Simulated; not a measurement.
# OF+ (triplet): correlated methods under varied settings

What do other methods and options give for OF+ (triplet) at this geometry, and how long do they take?

Method: the settings change from run to run; program: unnamed code, Gaussian basis.

8 further runs of the same task are left out: 3 that didn't finish, 5 set aside as unsound or not needed.

### Step 1. What is computed

The geometry is a PBE0/def2-TZVP stationary point (not a proven minimum) of the parent state, kept for this charge and spin.

2 atoms, charge 1, spin multiplicity 3.

Atoms are counted from 1 here; the program's logs count them from 0.

Bond lengths: O1–F2 1.208 Å.

### Step 2. CISD/cc-pVDZ

in.yaml reads:

```yaml
crystal:
  periodic: [false, false, false]
  atoms:
    - {symbol: O, position_ang: [0.000000, 0.000000, 0.000000]}
    - {symbol: F, position_ang: [0.000000, 0.000000, 1.208300]}
basis:
  gaussian: {orbitals: cc-pVDZ}
total_charge: 1
magnetization: {spin_polarized: false, initial_magnetization: 2}
correlation: {active_space: {ras: {orbitals: [5, 2, 19], electrons: 12, max_holes: 2, max_particles: 2}, fixed_orbitals: true}}
accuracy: high
output: {forces: true}
```

Launch:

```
dft run in.yaml --threads 1 --pin off --events-out ev --progress --plain --max-ram 2393MiB
```

What it wrote:

```text
Functional definition: HF
  name "HF"
  cite "Fock, Z. Phys. 61, 126 (1930) doi:10.1007/BF01340294"
  parent pbe
  exchange = exact_x
  correlation = 0
486 factors; integrals over basis functions are off by at most 2.8e-9 eV
mean field evaluation 1: about -4724.5163 eV, gradient 2.8e1 eV
mean field evaluation 2: about -4724.5192 eV, gradient 2.8e1 eV
mean field evaluation 4: about -4725.8666 eV, gradient 9.0e0 eV
mean field evaluation 8: about -4726.1383 eV, gradient 2.0e-1 eV
mean field -4726.13848535 eV, -173.6823858449 hartree, gradient 2.0e-8 eV, S^2 2.000000; 0 other end points of the search recorded, 0 dependent functions left out
reference -4726.13848535 eV, -173.6823858449 hartree; 9, 7 occupied and 19, 21 virtual orbitals, 486 factors
state -4735.19615035 eV, -174.0152488941 hartree
the calculation of the forces begins
mean field evaluation 16: about -4726.1346 eV, gradient 6.4e-2 eV
Total energy: -4735.19615035 eV, -174.0152488941 hartree
Atom 0 at     0.000000     0.000000     0.000000 Å, force    -0.000000    -0.000000    -0.732652 eV/Å
Atom 1 at     0.000000     0.000000     1.208300 Å, force     0.000000     0.000000     0.732652 eV/Å
Dipole moment:     0.000000    -0.000000    -0.199607 e Å
```

Wall time 1.8 s (1 thread of Arm Neoverse V2, shared host).

From the report: 20,320 determinants.

### Step 3. CCSD/cc-pVTZ-DK

in.yaml reads:

```yaml
crystal:
  periodic: [false, false, false]
  atoms:
    - {symbol: O, position_ang: [0.000000, 0.000000, 0.000000]}
    - {symbol: F, position_ang: [0.000000, 0.000000, 1.208300]}
basis:
  gaussian: {orbitals: cc-pVTZ-DK}
total_charge: 1
magnetization: {spin_polarized: true, initial_magnetization: 2}
hamiltonian: {xc: {name: B3LYP}, pseudopotentials: {relativity: scalar}}
correlation: {method: ccsd, electrons: valence}
```

Same command.

What it wrote, shortened:

```text
Functional definition: B3LYP
  name "B3LYP"
  cite "Stephens, Devlin, Chabalowski & Frisch, J. Phys. Chem. 98, 11623 (1994) doi:10.1021/j100096a001"
  cite "Becke, Phys. Rev. A 38, 3098 (1988) doi:10.1103/PhysRevA.38.3098"
  cite "Lee, Yang & Parr, Phys. Rev. B 37, 785 (1988) doi:10.1103/PhysRevB.37.785"
  cite "Vosko, Wilk & Nusair, Can. J. Phys. 58, 1200 (1980) doi:10.1139/p80-159"
[...]
379 factors; integrals over basis functions are off by at most 8.1e-4 eV
[...]
mean field -4751.51328660 eV, -174.6148925912 hartree, gradient 2.0e-6 eV, S^2 2.006232; 0 other end points of the search recorded, 0 dependent functions left out
2 core orbitals not correlated: weight in the atoms' cores, before any rotation towards them, 1.000 or more for the frozen orbitals, at most 0.000 for the correlated occupied ones
reference -4731.15835847 eV, -173.8668627794 hartree; 7, 5 occupied and 51, 53 virtual orbitals, 379 factors
second order -12.84204259 eV of doubles, -0.56160758 eV of singles
cycle   1  -11.81673520 eV  change     1.6e0 eV  update   1.4e-1
[...]
cycle  10  -12.52346974 eV  change    1.0e-5 eV  update   6.6e-6
Total energy: -4743.68182821 eV, -174.3270918037 hartree
Relativity: scalar
```

It took 1.5 s on 1 thread of Arm Neoverse V2, shared host.

From the report: ⟨S²⟩ of the determinant 2.006 (pure triplet: 2.00); correlation -12.5235 eV; T1 0.008; largest double amplitude 0.06. The orbitals are Kohn-Sham ones, so correlation energy and T1 don't compare with those on Hartree-Fock orbitals.

### Step 4. MP2 on UHF/cc-pVDZ

in.yaml reads:

```yaml
crystal:
  periodic: [false, false, false]
  atoms:
    - {symbol: O, position_ang: [0.000000, 0.000000, 0.000000]}
    - {symbol: F, position_ang: [0.000000, 0.000000, 1.208300]}
basis:
  gaussian: {orbitals: cc-pVDZ}
total_charge: 1
magnetization: {spin_polarized: true, initial_magnetization: 2}
correlation: {method: mp2, electrons: valence}
output: {forces: true}
```

Same command.

What it wrote, shortened:

```text
Functional definition: HF
  name "HF"
  cite "Fock, Z. Phys. 61, 126 (1930) doi:10.1007/BF01340294"
  parent pbe
[...]
263 factors; integrals over basis functions are off by at most 2.9e-4 eV
[...]
mean field -4726.48782277 eV, -173.6952237581 hartree, gradient 2.8e-6 eV, S^2 2.022201; 0 other end points of the search recorded, 0 dependent functions left out
2 core orbitals not correlated: weight in the atoms' cores, before any rotation towards them, 1.000 or more for the frozen orbitals, at most 0.000 for the correlated occupied ones
reference -4726.48782277 eV, -173.6952237581 hartree; 7, 5 occupied and 19, 21 virtual orbitals, 263 factors
second order -8.77062148 eV of doubles, -0.00000000 eV of singles
[...]
Total energy: -4735.25844424 eV, -174.0175381525 hartree
Atom 0 at     0.000000     0.000000     0.000000 Å, force    -0.000000     0.000000     0.707440 eV/Å
Atom 1 at     0.000000     0.000000     1.208300 Å, force     0.000000    -0.000000    -0.707440 eV/Å
Dipole moment:    -0.000000    -0.000000    -0.161606 e Å
```

Run time: 0.15 s. Hardware: 1 thread of Arm Neoverse V2, shared host.

From the report: ⟨S²⟩ of the determinant 2.022 (pure triplet: 2.00).

### Step 5. CCSD on UHF/cc-pVDZ

in.yaml: that of step 4 with these lines changed.

```diff
@@ -9,3 +9,2 @@
 magnetization: {spin_polarized: true, initial_magnetization: 2}
-correlation: {method: mp2, electrons: valence}
-output: {forces: true}
+correlation: {method: ccsd, electrons: outside_noble_gas, diis_vectors: 2}
```

The command is unchanged.

What it wrote, shortened:

```text
Functional definition: HF
  name "HF"
  cite "Fock, Z. Phys. 61, 126 (1930) doi:10.1007/BF01340294"
  parent pbe
[...]
263 factors; integrals over basis functions are off by at most 2.9e-4 eV
[...]
mean field -4726.48782277 eV, -173.6952237581 hartree, gradient 2.8e-6 eV, S^2 2.022201; 0 other end points of the search recorded, 0 dependent functions left out
2 core orbitals not correlated: weight in the atoms' cores, before any rotation towards them, 1.000 or more for the frozen orbitals, at most 0.000 for the correlated occupied ones
reference -4726.48782277 eV, -173.6952237581 hartree; 7, 5 occupied and 19, 21 virtual orbitals, 263 factors
second order -8.77062148 eV of doubles, -0.00000000 eV of singles
cycle   1  -8.72465040 eV  change    4.6e-2 eV  update   1.1e-1
[...]
cycle  12  -9.31775075 eV  change   -8.0e-6 eV  update   9.7e-6
Total energy: -4735.80557351 eV, -174.0376447823 hartree
```

Wall time 0.27 s (1 thread of Arm Neoverse V2, shared host).

From the report: ⟨S²⟩ of the determinant 2.022 (pure triplet: 2.00); correlation -9.3178 eV; T1 0.043; largest double amplitude 0.07.

### Step 6. CCSD on ROHF/pcseg-2

in.yaml reads:

```yaml
crystal:
  periodic: [false, false, false]
  atoms:
    - {symbol: O, position_ang: [0.000000, 0.000000, 0.000000]}
    - {symbol: F, position_ang: [0.000000, 0.000000, 1.208300]}
basis:
  gaussian: {orbitals: pcseg-2}
total_charge: 1
magnetization: {spin_polarized: false, initial_magnetization: 2}
hamiltonian: {pseudopotentials: {relativity: none}}
correlation: {method: ccsd, electrons: outside_noble_gas}
```

Same command.

What it wrote, shortened:

```text
Functional definition: HF
  name "HF"
  cite "Fock, Z. Phys. 61, 126 (1930) doi:10.1007/BF01340294"
  parent pbe
[...]
370 factors; integrals over basis functions are off by at most 8.4e-4 eV
[...]
mean field -4727.87003439 eV, -173.7460190984 hartree, gradient 3.0e-6 eV, S^2 2.000000; 0 other end points of the search recorded, 0 dependent functions left out
[...]
2 core orbitals not correlated: weight in the atoms' cores, before any rotation towards them, 1.000 or more for the frozen orbitals, at most 0.000 for the correlated occupied ones
reference -4727.87003439 eV, -173.7460190984 hartree; 7, 5 occupied and 51, 53 virtual orbitals, 370 factors
second order -11.07974584 eV of doubles, -0.22465672 eV of singles
cycle   1  -11.10958448 eV  change    2.0e-1 eV  update   1.2e-1
[...]
cycle  12  -11.77106269 eV  change    8.2e-7 eV  update   2.7e-6
Total energy: -4739.64109708 eV, -174.1785976737 hartree
```

It took 1.1 s on 1 thread of Arm Neoverse V2, shared host.

From the report: correlation -11.7711 eV; T1 0.048; largest double amplitude 0.06.

### Step 7. CISD/cc-pVTZ

in.yaml: that of step 6 with these lines changed.

```diff
@@ -6,3 +6,3 @@
 basis:
-  gaussian: {orbitals: pcseg-2}
+  gaussian: {orbitals: cc-pVTZ}
 total_charge: 1
@@ -10,2 +10,4 @@
 hamiltonian: {pseudopotentials: {relativity: none}}
-correlation: {method: ccsd, electrons: outside_noble_gas}
+correlation: {active_space: {ras: {orbitals: [5, 2, 51], electrons: 12, max_holes: 2, max_particles: 2}, fixed_orbitals: true}}
+scf: {lower_state_search: full}
+output: {forces: true}
```

The command is unchanged.

What it wrote, shortened:

```text
Functional definition: HF
  name "HF"
  cite "Fock, Z. Phys. 61, 126 (1930) doi:10.1007/BF01340294"
  parent pbe
[...]
379 factors; integrals over basis functions are off by at most 8.1e-4 eV
[...]
mean field -4727.87706734 eV, -173.7462775545 hartree, gradient 4.0e-6 eV, S^2 2.000000; 6 other end points of the search recorded, 0 dependent functions left out
reference -4727.87706734 eV, -173.7462775545 hartree; 9, 7 occupied and 51, 53 virtual orbitals, 379 factors
state -4739.23818103 eV, -174.1637907817 hartree
[...]
Total energy: -4739.23818103 eV, -174.1637907817 hartree
Atom 0 at     0.000000     0.000000     0.000000 Å, force    -0.000000    -0.000000    -0.082531 eV/Å
Atom 1 at     0.000000     0.000000     1.208300 Å, force     0.000000     0.000000     0.082531 eV/Å
Dipole moment:    -0.000000     0.000000    -0.187202 e Å
```

Run time: 12 s. Hardware: 1 thread of Arm Neoverse V2, shared host; peak memory 0.38 GiB.

From the report: 143,240 determinants.

### Step 8. All runs side by side

Where basis and cores are those of an earlier UCCSDT(Q)/cc-pVDZ run (-4736.1358 eV), and the state is the same kind, the miss against it is given.

| level | correlated | functions | energy (eV) | from UCCSDT(Q) (meV) | time |
| --- | --- | --- | --- | --- | --- |
| CISD/cc-pVDZ | outside noble gas | 28 | -4735.1962 | 939.7 | 1.8 s |
| CCSD/cc-pVTZ-DK (on B3LYP orbitals, relativity set) | valence | 60 | -4743.6818 |  | 1.5 s |
| MP2 on UHF/cc-pVDZ | valence | 28 | -4735.2584 | 877.4 | 0.15 s |
| CCSD on UHF/cc-pVDZ | outside noble gas | 28 | -4735.8056 | 330.3 | 0.27 s |
| CCSD on ROHF/pcseg-2 | outside noble gas | 60 | -4739.6411 |  | 1.1 s |
| CISD/cc-pVTZ | outside noble gas | 60 | -4739.2382 |  | 12 s |

### Step 9. What came out

| quantity | value |
| --- | --- |
| runs | 6 |
| quickest | MP2 on UHF/cc-pVDZ, 0.15 s |
| slowest | CISD/cc-pVTZ, 12 s |

**Reading.** Total energies in different bases, with other cores or another treatment of relativity can't be set against each other. CISD/cc-pVTZ took 77 times as long as MP2 on UHF/cc-pVDZ; the jobs differ in more than the method. Among the correlated runs with a miss given, it spans +330 to +940 meV.
